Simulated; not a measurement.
Bulk crystal (Sc2Al) after relaxation:

```
Sc Al
1.0
     4.89866    0.00000    0.00000
    -2.44933    4.24236    0.00000
     0.00000    0.00000    6.15976
Sc Al
4 2
Direct
  0.00000 0.00000 0.00000
  0.00000 0.00000 0.50000
  0.33333 0.66667 0.75000
  0.66667 0.33333 0.25000
  0.33333 0.66667 0.25000
  0.66667 0.33333 0.75000
```

Miller indices refer to the conventional cell of P6_3/mmc (No. 194), a = 4.899 Å, b = 4.899 Å, c = 6.160 Å, α = 90.00°, β = 90.00°, γ = 120.00°.

The (101) slab of 21 planes, 11.1 Å thick with 15 Å of vacuum as cut; outer planes Sc (top) and Sc (bottom).

Method: DFT PBE, scalar-relativistic, plane waves, PAW. Settings: cutoff 420 eV, Γ-centred mesh 8×5×1 on the computed 21-atom cell, Gaussian smearing of 0.10 eV; no spin polarisation. The cell repeats along c with a dipole correction in the vacuum.

The slab isn't stoichiometric (Sc5Al2), so its surface energy depends on the chemical potentials; it is given with the excess atoms taken from the element's standard state, a limit at which the compound may itself be unstable, so the figure can be too low. The slab's middle planes relax by over 3 % too, so it holds no bulk-like region.

Results for the relaxed slab:

For the relaxed slab, the surface energy with the excess atoms taken from the elements is 1.29 J/m². The work function is 3.12 eV.

Relaxation lowers the energy by 0.097 J/m² a face; the largest move is 0.365 Å.

| plane (bottom to top) | atoms | spacing to next, bulk (Å) | relaxed (Å) | change (%) |
| --- | --- | --- | --- | --- |
| 1 | Sc | 0.291 | 0.327 | +12.3 |
| 2 | Sc | 0.291 | 0.026 | -91.0 |
| 3 | Sc | 1.165 | 1.384 | +18.9 |
| 4 | Al | 0.291 | 0.275 | -5.4 |
| 5 | Sc | 0.291 | 0.059 | -79.8 |
| 6 | Al | 1.165 | 1.338 | +14.9 |
| 7 | Sc | 0.291 | 0.159 | -45.4 |
| 8 | Sc | 0.291 | 0.416 | +42.9 |
| 9 | Sc | 1.165 | 1.162 | -0.2 |
| 10 | Al | 0.291 | 0.271 | -6.9 |
| 11 | Sc | 0.291 | 0.271 | -6.9 |
| 12 | Al | 1.165 | 1.162 | -0.2 |
| 13 | Sc | 0.291 | 0.416 | +42.9 |
| 14 | Sc | 0.291 | 0.159 | -45.4 |
| 15 | Sc | 1.165 | 1.338 | +14.9 |
| 16 | Al | 0.291 | 0.059 | -79.8 |
| 17 | Sc | 0.291 | 0.275 | -5.4 |
| 18 | Al | 1.165 | 1.384 | +18.9 |
| 19 | Sc | 0.291 | 0.026 | -91.0 |
| 20 | Sc | 0.291 | 0.327 | +12.3 |
| 21 | Sc |  |  |  |

Cost: 6 of the runs behind this needed 1.9 s to 29 min of wall time each (median 42 s), on 1 to 2 threads of Intel Xeon 6975P-C (Granite Rapids) or Intel Xeon at 2.5 GHz (Skylake/Cascade Lake), where recorded. For example: PBE cell relaxation (6 atoms), 40 s on one thread; PBE single point (2 runs, 6 to 21 atoms), 45 s to 5.3 min each on 2 threads; PBE relaxation (21 atoms), 29 min on 2 threads. Launch command of the longest: `dft run input.yaml --threads 2 --pin off --max-ram 5120MiB --backend cpu --events-out ev --progress --plain --runs-dir out`. This isn't a like-for-like benchmark. Some hosts were shared with other jobs. The program was a development build.
